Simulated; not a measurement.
We consider fcc Pd, described by r²SCAN (plane waves, PAW).

Numerical settings: plane-wave cutoff 600 eV, 28×28×28 k mesh, Fermi–Dirac smearing 0.042 eV (set by the program), scalar-relativistic PAW data made under PBE.

The cell has the measured lattice: a = b = c = 3.8902 Å, α = β = γ = 90.00°.

**Question.** Predict the Voigt–Reuss–Hill bulk modulus, Voigt–Reuss–Hill shear modulus (Hill average), elastic constant C12, elastic constant C11 and elastic constant C44.

**Answer.** 
- Voigt–Reuss–Hill bulk modulus: 199 GPa
- Voigt–Reuss–Hill shear modulus (Hill average): 42.7 GPa
- elastic constant C12: 184 GPa
- elastic constant C11: 230 GPa
- elastic constant C44: 65.1 GPa

Measured, for comparison: elastic constant C12 176 GPa, elastic constant C11 234 GPa, elastic constant C44 71.2 GPa (0 K, extrapolated to 0 K; zero-point effects included; as tabulated in Malica and Corso (2021), arXiv:2109.00459). Computed (rounded) less measured: elastic constant C12 +5 %, elastic constant C11 -2 %, elastic constant C44 -9 %.

Note: the cell isn't this level's own, so it is under some stress, which shifts stiffness and frequencies.

Elastic constants are with the ions relaxed.

Static lattice: no zero-point or thermal effects.

The program is an electronic-structure code.
